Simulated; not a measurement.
## Computed properties of Cr

Cr:
```
CELL_PARAMETERS angstrom
      2.83246     0.00000     0.00000
      0.00000     2.83246     0.00000
      0.00000     0.00000     2.83246
ATOMIC_POSITIONS crystal
  Cr 0.00000 0.00000 0.00000
  Cr 0.50000 0.50000 0.50000
```
The run is spin-polarised; directions of the spins, atom by atom: ↓ ↑.

Space group Im-3m (No. 229), bcc (W type); conventional cell a = 2.8325 Å, b = 2.8325 Å, c = 2.8325 Å, α = 90.00°, β = 90.00°, γ = 90.00°.

Method: plane-wave PAW PBE+D3(BJ). The cell and atoms are relaxed at this level. Other levels are named where they apply.

**Cell and energy**

| Quantity | Result |
|---|---|
| Volume per atom | 11.36 Å³ |
| Density | 7.60 g/cm³ |

**Electronic structure**

| Quantity | Result |
|---|---|
| Electronic character | metallic (no gap) |
| Density of states at the Fermi level | 0.33 states/eV per atom (mean over ±0.08 eV) |

**Magnetism**

| Quantity | Result |
|---|---|
| Magnetic order | antiferromagnetic |
| Net moment | 0.00 μB per atom |

Measured values beside these (the calculation is for a static lattice, so differences also hold thermal and zero-point effects unless the basis says static lattice):

| quantity | measured | PBE+D3(BJ) | basis and source |
|---|---|---|---|
| a (Å) | 2.877 | 2.832 | static lattice; 0 K; corrected for temperature and zero-point phonon effects; as given in H. Levämäki, M. P. J. Punkkinen, K. Kokko et al., Physical Review B (2014), arXiv:1402.3671 |

The PBE+D3(BJ) relaxation kept the symmetry of its start, as lowered by the spin order. Magnetic state: antiferromagnetic, chosen from 4 collinear starts compared on coarse meshes (ties went to the first, and starts can fall back to one state), not a proven ground state. Textbook magnetic order: a spin-density-wave antiferromagnet. The pairwise dispersion correction was not fitted to metals. Point labels and valley counts follow the cell and symmetry of the run, lower than the named group.

Potentials: the earlier of the program's two PAW sets.
